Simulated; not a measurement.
According to plane-wave PAW PBE+D3(BJ), Pb in the fcc (Cu type) structure (Fm-3m) relaxes to a = 4.959 Å. Pb has 12 nearest neighbours from 3.51 Å (cuboctahedral).

Electronic character: metallic (no gap).

Measured, for comparison: a (Å) 4.902 [static lattice; 0 K; as given in Gábor I. Csonka, John P. Perdew, Adrienn Ruzsinszky et al., Physical Review B (2009), arXiv:0903.4037] against 4.959. The calculation is for a static lattice.

The PBE+D3(BJ) relaxation kept the symmetry of its start. The pairwise dispersion correction was not fitted to metals. Scalar-relativistic: spin–orbit coupling is off unless named, which matters more the heavier the elements.

Potentials: the earlier of the program's two PAW sets.
